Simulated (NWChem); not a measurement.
# C6H6 (fulvene) at HF/3-21G

Aim: energy and gradient of C6H6 (fulvene). 

The calculation is run with NWChem 7.3.0.

**The experiment to reproduce.**

NIST CCCBDB quotes, for the gas: dipole moment 0.42 D.

The results are compared with them further down.

### 1 The structure to begin with

The species is C6H6 (12 atoms), meant as a singlet with charge 0. SMILES: `C=C1C=CC=C1`. The coordinates come from a PBE0-D4/def2-TZVP relaxation.

Bond lengths: C1–C2 1.336 Å, C2–C3 1.465 Å, C3–C4 1.346 Å, C4–C5 1.466 Å, C2–C6 1.465 Å, C5–C6 1.346 Å, C1–H7 1.084 Å, C1–H8 1.084 Å, C3–H9 1.081 Å, C4–H10 1.082 Å, C5–H11 1.082 Å, C6–H12 1.081 Å. Some angles: C1–C2–C3 126.8°, C1–C2–C6 126.8°, C3–C2–C6 106.3°, C2–C3–C4 107.8°, C3–C4–C5 109.0°, C4–C5–C6 109.0°, C2–C6–C5 107.8°, C2–C1–H7 121.3°, C2–C1–H8 121.3°, C2–C3–H9 124.6°.

### 2 Energy and forces at HF/3-21G

input.nw

```
start input
title "C6H6"
memory total 2200 mb
geometry noautosym nocenter noautoz
  C    -0.818100   -1.597600    0.906600
  C    -0.269900   -0.537800    0.305500
  C     0.652900    0.430400    0.902600
  C     0.964800    1.337500   -0.041700
  C     0.261500    0.997400   -1.282700
  C    -0.471600   -0.113400   -1.081700
  H    -1.493400   -2.259800    0.376500
  H    -0.605400   -1.830200    1.944100
  H     1.002400    0.394600    1.924400
  H     1.624900    2.186300    0.076600
  H     0.333200    1.561600   -2.202900
  H    -1.104400   -0.624200   -1.793300
end
basis spherical bse
  C library 3-21G
  H library 3-21G
end
scf
  nopen 0
  rhf
  thresh 1e-08
  maxiter 80
end
task scf gradient
```

Started as:

```console
$ nwchem input.nw > input.out
```

What it wrote:

```text
[...]
  functions       =    66
[...]
  wavefunction    = RHF
[...]
         Total SCF energy =   -229.352474599954
      One-electron energy =   -707.738622834606
      Two-electron energy =    276.722586752918
 Nuclear repulsion energy =    201.663561481734
        Time for solution =      5.8s
[...]
                         RHF ENERGY GRADIENTS
    atom               coordinates                        gradient
                 x          y          z           x          y          z
   1 C      -1.545985  -3.019026   1.713226   -0.003612  -0.006933   0.003897
   2 C      -0.510037  -1.016295   0.577311    0.013829   0.026811  -0.015268
   3 C       1.233802   0.813338   1.705667   -0.011752  -0.014507  -0.003354
   4 C       1.823208   2.527509  -0.078802   -0.009892  -0.004275  -0.018486
   5 C       0.494163   1.884813  -2.423952    0.010565   0.005602   0.017696
   6 C      -0.891195  -0.214295  -2.044117   -0.000315  -0.008959   0.016818
   7 H      -2.822117  -4.270403   0.711482   -0.005025  -0.004529  -0.004779
   8 H      -1.144040  -3.458577   3.673816    0.002170  -0.001064   0.007993
   9 H       1.894261   0.745686   3.636589    0.003115  -0.000314   0.009116
  10 H       3.070616   4.131508   0.144753    0.006158   0.007753   0.001439
  11 H       0.629657   2.950996  -4.162877    0.000447   0.004995  -0.008676
[...]
```

It took 7.5 s on 1 thread of Intel Xeon Platinum 8488C (Sapphire Rapids), shared host; peak memory 0.1 GiB.

### 3 Results

Level: HF/3-21G.

| quantity | value |
| --- | --- |
| total energy | -229.35247 Eh |
| dipole moment | 0.74 D |
| HOMO energy | -8.38 eV |
| LUMO energy | 2.03 eV |
| HOMO–LUMO gap | 10.41 eV |
| largest force on an atom | 1.739 eV/Å |

In words: The largest force is 1.74 eV/Å: the shape isn't a stationary point for this species at this level. The measured dipole moment is 0.42 D (NIST CCCBDB); the computed value is 0.32 D (75 %) too high.
